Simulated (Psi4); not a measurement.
# PH3 (phosphine) at M06-2X/aug-cc-pVTZ

Aim: the energy change on altering one bond length of PH3 (phosphine) at M06-2X/aug-cc-pVTZ, from 2 runs. 

The results are computed with Psi4 1.11.

2 further runs of the same task are left out: 2 set aside as unsound or not needed.

**Experimental background.**

From NIST CCCBDB, for the gas: dipole moment 0.58 D.

The results are compared with them further down.

## (1) Starting point

The species is PH3 (4 atoms), meant as a singlet with charge 0. SMILES: `P`. The coordinates come from a PBE0-D4/def2-TZVP relaxation.

Bond lengths: P1–H2 1.420 Å, P1–H3 1.420 Å, P1–H4 1.420 Å. Angles: H2–P1–H3 93.1°, H2–P1–H4 93.1°, H3–P1–H4 93.1°.

## (2) A single-point energy at M06-2X/aug-cc-pVTZ

The input, h3p.dat:

```
memory 1600 MB

molecule system {
  0 1
  P
  H 1 1.419782
  H 1 1.419768 2 93.0914
  H 1 1.419738 3 93.10704 2 -93.27822
  symmetry c1
  no_reorient
  no_com
}

set {
  basis                aug-cc-pVTZ
  puream               true
  e_convergence        1e-09
  d_convergence        1e-08
  scf_type             pk
  dft_radial_points    99
  dft_spherical_points 590
}

energy_value, wavefunction = energy('m06-2x', return_wfn=True)
oeprop(wavefunction, 'QUADRUPOLE', 'DIPOLE', 'MULLIKEN_CHARGES', title='M06-2X')
print_variables()
```

On the command line:

```bash
$ psi4 -n 1 h3p.dat h3p.out
```

h3p.out:

```text
Psi4 1.11 release

   => Loading Basis Set <=

    Name: AUG-CC-PVTZ
    Role: ORBITAL
    Keyword: BASIS

         ---------------------------------------------------------
                                   SCF
                              RKS Reference
                        1 Threads,   1525 MiB Core
         ---------------------------------------------------------

  ==> Geometry <==

    Molecular point group: c1
    Full point group: C1

    Geometry (in Angstrom), charge = 0, multiplicity = 1:

       Center              X                  Y                   Z               Mass
    ------------   -----------------  -----------------  -----------------  -----------------
         P           -0.041956533481    -0.039619341630    -0.037542032593    30.973761998420
         H           -0.041956533481    -0.039619341630     1.382239967407     1.007825032230
         H           -0.041956533481     1.378082578210    -0.114108606940     1.007825032230
         H            1.373374670687    -0.120831188417    -0.114341818353     1.007825032230

  Running in c1 symmetry.

  Rotational constants: A =      4.44589  B =      4.44523  C =      3.93621 [cm^-1]
  Rotational constants: A = 133284.41144  B = 133264.50797  C = 118004.63402 [MHz]
  Nuclear repulsion =   17.542619192579121

  Charge       = 0
  Multiplicity = 1
  Electrons    = 18
  Nalpha       = 9
  Nbeta        = 9

  ==> Algorithm <==

  SCF Algorithm Type is PK.
  DIIS enabled.
  MOM disabled.
  Fractional occupation disabled.
  Guess Type is SAD.
  Energy threshold   = 1.00e-09
  Density threshold  = 1.00e-08
  Integral threshold = 1.00e-12

  ==> Primary Basis <==

  Basis Set: AUG-CC-PVTZ
    Blend: AUG-CC-PVTZ
    Number of shells: 43
    Number of basis functions: 119
    Number of Cartesian functions: 134
    Spherical Harmonics?: true
    Max angular momentum: 3

  ==> DFT Potential <==

   => LibXC <=

    Version 7.1.2

   => Composite Functional: M06-2X <=

    Deriv               =              1
    GGA                 =           TRUE
    Meta                =           TRUE

    Exchange Hybrid     =           TRUE
    MP2 Hybrid          =          FALSE

   => Exchange Functionals <=

    1.0000   XC_HYB_MGGA_X_M06_2X

   => Exact (HF) Exchange <=

    0.5400               HF

   => Correlation Functionals <=

    1.0000   XC_MGGA_C_M06_2X

   => LibXC Density Thresholds  <==

    XC_MGGA_C_M06_2X:  1.00E-12
    XC_HYB_MGGA_X_M06_2X:  1.00E-15

   => Molecular Quadrature <=

    Radial Scheme          =       TREUTLER
    Pruning Scheme         =           NONE
    Nuclear Scheme         =       TREUTLER

    Blocking Scheme        =         OCTREE
    BS radius alpha        =              1
    Pruning alpha          =              1
    Radial Points          =             99
    Spherical Points       =            590
    Total Points           =         227380
    Total Blocks           =           1699
    Max Points             =            256
    Max Functions          =            119
    Weights Tolerance      =       1.00E-15

  ==> Integral Setup <==

  Using in-core PK algorithm.
   Calculation information:
      Number of atoms:                   4
      Number of AO shells:              43
      Number of primitives:             97
      Number of atomic orbitals:       134
      Number of basis functions:       119

      Integral cutoff                 1.00e-12
      Number of threads:                 1

  Performing in-core PK
  Using 50986740 doubles for integral storage.
  We computed 447931 shell quartets total.
  Whereas there are 447931 unique shell quartets.

  ==> DiskJK: Disk-Based J/K Matrices <==

    J tasked:                  Yes
    K tasked:                  Yes
    wK tasked:                  No
    Memory [MiB]:             1029
    Schwarz Cutoff:          1E-12

  Cached 5.6% of DFT collocation blocks in 0.099 [GiB].

  Minimum eigenvalue in the overlap matrix is 1.9594319229E-04.
  Reciprocal condition number of the overlap matrix is 2.3963098164E-05.
    Using symmetric orthogonalization.

  ==> Pre-Iterations <==

  SCF Guess: Superposition of Atomic Densities via on-the-fly atomic UHF (no occupation information).

   -------------------------
    Irrep   Nso     Nmo
   -------------------------
     A        119     119
   -------------------------
    Total     119     119
   -------------------------

  ==> Iterations <==

                        Total Energy        Delta E     RMS |[F,P]|

   @RKS iter SAD:  -342.81337893178954   -3.42813e+02   0.00000e+00
   @RKS iter   1:  -343.08972375505971   -2.76345e-01   2.37891e-03 DIIS/ADIIS
   @RKS iter   2:  -343.11466344747049   -2.49397e-02   1.35794e-03 DIIS/ADIIS
   @RKS iter   3:  -343.12700337225579   -1.23399e-02   7.95351e-05 DIIS
   @RKS iter   4:  -343.12709306279862   -8.96905e-05   3.14287e-05 DIIS
   @RKS iter   5:  -343.12710376682401   -1.07040e-05   3.40106e-06 DIIS
   @RKS iter   6:  -343.12710397181240   -2.04988e-07   5.09364e-07 DIIS
   @RKS iter   7:  -343.12710397549000   -3.67760e-09   6.11455e-08 DIIS
   @RKS iter   8:  -343.12710397554662   -5.66160e-11   7.12798e-09 DIIS
  Energy and wave function converged.

  ==> Post-Iterations <==

   Electrons on quadrature grid:
      Ntotal   =   18.0000001980 ; deviation = 1.980e-07

    Orbital Energies [Eh]
    ---------------------

    Doubly Occupied:

       1A    -78.053162     2A     -6.851893     3A     -4.966773
       4A     -4.966773     5A     -4.964440     6A     -0.725852
       7A     -0.440955     8A     -0.440919     9A     -0.329739

    Virtual:

      10A     -0.004771    11A      0.025256    12A      0.025259
      13A      0.038546    14A      0.038559    15A      0.042771
      16A      0.094625    17A      0.100662    18A      0.100672
      19A      0.133709    20A      0.133715    21A      0.135702
      22A      0.215179    23A      0.215182    24A      0.224147
      25A      0.248200    26A      0.248203    27A      0.264227
      28A      0.266043    29A      0.266055    30A      0.269850
      31A      0.300197    32A      0.307608    33A      0.307611
      34A      0.447128    35A      0.447137    36A      0.450007
      37A      0.503490    38A      0.503493    39A      0.522885
      40A      0.536174    41A      0.558175    42A      0.609179
      43A      0.609196    44A      0.634662    45A      0.650174
      46A      0.650182    47A      0.665812    48A      0.665818
      49A      0.744800    50A      0.815017    51A      0.815019
      52A      0.849210    53A      0.865364    54A      0.888495
      55A      0.888509    56A      0.912505    57A      0.912555
      58A      0.922072    59A      1.024199    60A      1.024212
      61A      1.042459    62A      1.089672    63A      1.089677
      64A      1.107627    65A      1.107652    66A      1.161467
      67A      1.297809    68A      1.338416    69A      1.338448
      70A      1.349719    71A      1.425785    72A      1.425809
      73A      1.430417    74A      1.483460    75A      1.483471
      76A      1.579714    77A      1.582263    78A      1.582266
      79A      1.646472    80A      1.785031    81A      1.913784
      82A      1.913843    83A      1.930382    84A      2.024938
      85A      2.025034    86A      2.066961    87A      2.166881
      88A      2.166894    89A      2.393862    90A      2.606837
      91A      2.606856    92A      3.121996    93A      3.243850
      94A      3.243865    95A      3.543372    96A      3.543387
      97A      3.577534    98A      3.634070    99A      3.634081
     100A      3.740496   101A      3.791925   102A      3.792069
     103A      3.836815   104A      3.981698   105A      4.107136
     106A      4.107188   107A      4.130638   108A      4.207441
     109A      4.207513   110A      4.215570   111A      4.278762
     112A      4.340444   113A      4.340580   114A      4.413587
     115A      4.413664   116A      4.491842   117A      4.943422
     118A      4.943464   119A      8.019835

    Final Occupation by Irrep:
              A
    DOCC [     9 ]
    NA   [     9 ]
    NB   [     9 ]

  @RKS Final Energy:  -343.12710397554662

   => Energetics <=

    Nuclear Repulsion Energy =             17.5426191925791208
    One-Electron Energy =                -508.5377973054960421
    Two-Electron Energy =                 159.3907325376667643
    DFT Exchange-Correlation Energy =     -11.5226584002964838
    Empirical Dispersion Energy =           0.0000000000000000
    VV10 Nonlocal Energy =                  0.0000000000000000
    Total Energy =                       -343.1271039755466177

Computation Completed

Properties will be evaluated at   0.000000,   0.000000,   0.000000 [a0]

Properties computed using the SCF density matrix

 Multipole Moments:

 ------------------------------------------------------------------------------------
     Multipole            Electronic (a.u.)      Nuclear  (a.u.)        Total (a.u.)
 ------------------------------------------------------------------------------------

 L = 1.  Multiply by 2.5417464519 to convert [e a0] to [Debye]
 Dipole X            :         -1.0988370            1.2474339            0.1485969
 Dipole Y            :         -1.0376888            1.1779455            0.1402567
 Dipole Z            :         -0.9833189            1.1161838            0.1328649
 Magnitude           :                                                    0.2437336

 ------------------------------------------------------------------------------------

	total time  =         43 seconds =       0.72 minutes

Properties will be evaluated at   0.000000,   0.000000,   0.000000 [a0]

Properties computed using the M06-2X density matrix

 Multipole Moments:

 ------------------------------------------------------------------------------------
     Multipole            Electronic (a.u.)      Nuclear  (a.u.)        Total (a.u.)
 ------------------------------------------------------------------------------------

 L = 1.  Multiply by 2.5417464519 to convert [e a0] to [Debye]
 Dipole X            :         -1.0988370            1.2474339            0.1485969
 Dipole Y            :         -1.0376888            1.1779455            0.1402567
 Dipole Z            :         -0.9833189            1.1161838            0.1328649
 Magnitude           :                                                    0.2437336

 L = 2.  Multiply by 1.3450342976 to convert [e a0^2] to [Debye ang]
 Quadrupole XX       :        -18.4293913            6.8424600          -11.5869314
 Quadrupole XY       :          0.1560838           -0.7041048           -0.5480210
 Quadrupole XZ       :          0.1473075           -0.6664091           -0.5191016
 Quadrupole YY       :        -18.4476281            6.9236764          -11.5239517
 Quadrupole YZ       :          0.1382016           -0.6281060           -0.4899044
 Quadrupole ZZ       :        -18.4626288            6.9915136          -11.4711151
 Traceless XX        :          0.0171581           -0.0767567           -0.0595986
 Traceless YY        :         -0.0010787            0.0044597            0.0033810
 Traceless ZZ        :         -0.0160794            0.0722970            0.0562176

 ------------------------------------------------------------------------------------
  Mulliken Charges: (a.u.)
   Center  Symbol    Alpha    Beta     Spin     Total
       1     P     7.69495  7.69495  0.00000 -0.38990
       2     H     0.43501  0.43501  0.00000  0.12997
       3     H     0.43502  0.43502  0.00000  0.12995
       4     H     0.43501  0.43501  0.00000  0.12998

   Total alpha =  9.00000, Total beta =  9.00000, Total charge = -0.00000

  Variable Map:
  ----------------------------------------------------------------------------
  "CURRENT ENERGY"              =>    -343.127103975547
  "CURRENT REFERENCE ENERGY"    =>    -343.127103975547
  "DD SOLVATION ENERGY"         =>       0.000000000000
  "DFT FUNCTIONAL TOTAL ENERGY" =>    -343.127103975547
  "DFT TOTAL ENERGY"            =>    -343.127103975547
  "DFT VV10 ENERGY"             =>       0.000000000000
  "DFT XC ENERGY"               =>     -11.522658400296
  "GRID ELECTRONS ALPHA"        =>       9.000000098979
  "GRID ELECTRONS BETA"         =>       9.000000098979
  "GRID ELECTRONS TOTAL"        =>      18.000000197959
  "NUCLEAR REPULSION ENERGY"    =>      17.542619192579
  "ONE-ELECTRON ENERGY"         =>    -508.537797305496
  "PCM POLARIZATION ENERGY"     =>       0.000000000000
  "PE ENERGY"                   =>       0.000000000000
  "SCF ITERATION ENERGY"        =>    -343.127103975547
  "SCF ITERATIONS"              =>       8.000000000000
  "SCF TOTAL ENERGY"            =>    -343.127103975547
  "TWO-ELECTRON ENERGY"         =>     159.390732537667
  "XC GRID RADIAL POINTS"       =>      99.000000000000
  "XC GRID SPHERICAL POINTS"    =>     590.000000000000
  "XC GRID TOTAL POINTS"        =>  227380.000000000000

  Array Variable Map:
  ----------------------------------------------------------------------------
  "CURRENT DIPOLE"              =>       0.148596940856 ... 0.132864900054 1 by 3
  "M06-2X DIPOLE"               =>       0.148596940856 ... 0.132864900054 1 by 3
  "M06-2X QUADRUPOLE"           =>     -11.586931350895 ... -11.471115145716 1 by 6
  "SCF DIPOLE"                  =>       0.148596940856 ... 0.132864900054 1 by 3
  "SCF TOTAL ENERGIES"          =>    -342.813378931790 ... -343.127103975547 1 by 9

    Psi4 run time: 0:00:42.86
```

It took 44 s on 1 thread of Intel Xeon Platinum 8259CL at 2.50GHz (Skylake/Cascade Lake), shared host; peak memory 0.89 GiB.

(Continued in part 2 of 2.)
